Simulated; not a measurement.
Question: Ga2O3 in space group C2/m (No. 12; Pearson symbol mS20) is relaxed with LDA (plane waves, PAW). What lattice parameters of the conventional cell result?

Answer: a = 12.135 Å, b = 3.016 Å, c = 5.751 Å, β = 103.7°.

Question: Give the free coordinates with the occupied sites.

Answer: In one choice of origin and axes:

| atom | site | symmetry | x | y | z |
|---|---|---|---|---|---|
| Ga | 4i | m | 0.0907 | 0.0000 | 0.2950 |
| Ga | 4i | m | 0.3411 | 0.0000 | 0.1857 |
| O | 4i | m | 0.1731 | 0.0000 | 0.0622 |
| O | 4i | m | 0.1657 | 0.0000 | 0.6093 |
| O | 4i | m | 0.0036 | 0.5000 | 0.2442 |

Question: Is it a metal or does it have a gap at this level?

Answer: A gap of 2.49 eV.

Measured, for comparison: gap (eV) 4.85 [ARPES, indirect, as cited; room temperature; as given in Kelsey A. Mengle, Guangsha Shi, Dylan Bayerl et al., Applied Physics Letters (2016), arXiv:1902.02681] against 2.49 (no spin–orbit coupling). The calculation is for a static lattice.

The LDA relaxation kept the symmetry of its start; of distortions, only those at the zone centre were tested. Spin–orbit coupling is left out wherever it is not named.

Potentials: the later of the program's two PAW sets.
